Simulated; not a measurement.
How hard is it to compress?

A comparison from first-principles data. Bulk modulus and its pressure derivative give the pressure that a small compression needs; a soft, simple solid makes a sensitive pressure gauge, a stiff one a good anvil or seat.

The yardstick is MgO. Hydrostatic compression by 2 % of the volume (V₀/V = 1.0204), no change of phase.

Data:

Computed with a plane-wave PAW program. B₀, B₀′: r²SCAN, Birch–Murnaghan fit of energy against volume; volume per atom: r²SCAN, relaxed cell.

Definitions used: linear estimate = B₀ × compression; P = (B₀/B₀′)[(V₀/V)^B₀′ − 1]; modulus under load = B₀ + B₀′P; relative pressure = P/P_ref.

```
crystal                     B₀ (GPa)  B₀′  V (Å³/atom)  measured B₀ (GPa)  linear estimate (GPa)  Murnaghan pressure (GPa)  modulus there (GPa)  pressure (relative)
--------------------------  --------  ---  -----------  -----------------  ---------------------  ------------------------  -------------------  -------------------
CdSe (wurtzite)                 51.4  4.5        28.87               53.4                    1.0                     1.087                 56.3                 0.31
MgS (zinc blende)               59.9  4.0        22.69                  –                    1.2                     1.260                 64.9                 0.36
Ge (diamond type)               70.7  5.0        22.83               77.3                    1.4                     1.502                 78.2                 0.43
GeSi (wurtzite)                 84.1  4.5        21.30                  –                    1.7                     1.778                 92.1                 0.51
MgO (rock salt), reference       167  4.1         9.29                170                    3.3                     3.516                  181                 1.00
TaAs (I4₁md)                     186  4.3        17.34                  –                    3.7                     3.924                  203                 1.12
Nb3Si2 (P4/mbm, tP10)            202  4.2        15.88                  –                    4.0                     4.257                  220                 1.21
4H-SiC                           227  3.9        10.33                  –                    4.5                     4.770                  246                 1.36
α-Ga2O3                          233  4.4         9.64                  –                    4.7                     4.921                  255                 1.40
diamond                          450  3.7         5.64                455                    9.0                     9.436                  485                  2.7
```

Runs started from generated or typed cells of the structure named: CdSe; MgS; Ge; MgO; TaAs; 4H-SiC; α-Ga2O3; diamond. No claim is made that these are known or stable phases: GeSi (wurtzite); Nb3Si2 (P4/mbm, tP10). Of the phases: the Γ and L minima of Ge lie closer than these levels can tell, and the real crystal has its minimum at L; diamond is metastable against graphite at zero pressure. Over 15 meV/atom above the lowest phase of their formula at hand: MgS (31 meV/atom, r²SCAN), α-Ga2O3 (18 meV/atom, r²SCAN). Spin–orbit coupling is left out unless named.

Worked example:

Arithmetic for Ge:

- linear estimate: 70.7 × 2/100 = 1.4 GPa
- P = (70.7/5.0) × (1.0204^5.0 − 1) = 1.502 GPa
- modulus there: 70.7 + 5.0 × 1.502 = 78.2 GPa
- relative pressure: 1.502/3.516 = 0.43

For MgO, step by step:

1. linear estimate: 167 × 2/100 = 3.3 GPa
2. P = (167/4.1) × (1.0204^4.1 − 1) = 3.516 GPa
3. modulus there: 167 + 4.1 × 3.516 = 181 GPa

Result:

Ranking by relative pressure, highest first: diamond (2.7 ± 0.13), α-Ga2O3 (1.40 ± 0.070) ≈ 4H-SiC (1.36 ± 0.068), Nb3Si2 (P4/mbm, tP10) (1.21 ± 0.061), TaAs (1.12 ± 0.056), MgO (1.00 ± 0.050), GeSi (wurtzite) (0.51 ± 0.025), Ge (0.43 ± 0.021), MgS (0.36 ± 0.018), CdSe (0.31 ± 0.016). The ± follows from allowances picked for this note (B₀ 5 %, B₀′ 0.4), carried to first order and added in quadrature, each row's own inputs moving alone; ≈ joins neighbours closer than their two ± added in quadrature.

B₀ falls with volume per atom in these rows (rank correlation −0.87 over 10 rows). The usual reason: a modulus is an energy per volume, so compact lattices are stiff.

B₀, computed minus measured: CdSe −4 %, Ge −9 %, MgO −2 %, diamond −1 %. With the measured B₀ in place of the computed one, relative pressure becomes diamond 2.7, MgO 1.00, Ge 0.46, CdSe 0.32, the same order as before. The measured values are not all on one basis (see the sources).

Caveats:

B₀′ is the least certain number of such a fit, often by half a unit. Where several phases of a formula are at hand, those over 0.1 eV/atom above the lowest were not drawn (by r²SCAN where it compared them, else by the largest value; a layered or molecular lowest phase counts only with a dispersion term); other phases could lie lower still. Rows were sampled with a lean to familiar crystals, related or not, whatever their agreement with measurement; tables with many equal figures were not kept. Limits of the draw: no layered crystals, B₀′ of 2 to 8; no unfamiliar magnets, and cubic perovskites only if shown or known to be stable. As a rule kept out of such tables: 4f compounds, open-shell compounds run without a Hubbard term, cells found unstable in the tests at hand, cells close to a higher symmetry, and runs set to a pressure or over 12 % in volume from the crystal's fullest run. A dash marks a value that is not given here.

A measured value of the kinds listed is shown where the reference table holds a checked lead value of that kind for the structure, not marked there as doubtful, approximate or recalled, whatever its agreement with ours; values from the Materials Project, the COD, web pages and sources after 2024 are not used, and direct gaps only where our runs find the gap direct. Sources of the measured entries: CdSe B₀ (temperature not stated), as given in Grünwald et al. 2012, arXiv:1201.2992. Ge B₀ (static lattice; low-temperature value with the zero-point effect removed), as given in arXiv:2110.11888. MgO B₀ (static lattice; 0 K value with the zero-point phonon effect removed), diamond B₀ (static lattice; 0 K value with the zero-point phonon effect removed), as given in Mejia-Rodriguez et al. 2018, arXiv:1807.09216. Differences from them hold thermal and zero-point effects unless the basis says static lattice.
